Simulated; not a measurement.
Problem. CdF2 (fluorite, space group No. 225) is relaxed with LDA in a plane-wave PAW code. What lattice parameters of the conventional cell result?

Solution. a = 5.297 Å.

Problem. Is it a metal or does it have a gap at this level?

Solution. A gap of 2.99 eV, indirect.

Measured, for comparison: gap (eV) 7.80 [indirect W–Γ; temperature not stated; as given in Giancarlo Cappellini, Jürgen Furthmüller, Emiliano Cadelano et al., Physical Review B (2013), arXiv:1302.2571] against 2.99 (no spin–orbit coupling). The calculation is for a static lattice.

Space group Fm-3m (fluorite). The cell was relaxed with LDA under the symmetry of its start; phonons on a q-mesh show no instability. Spin–orbit coupling is left out wherever it is not named.

Potentials: the later of the program's two PAW sets.
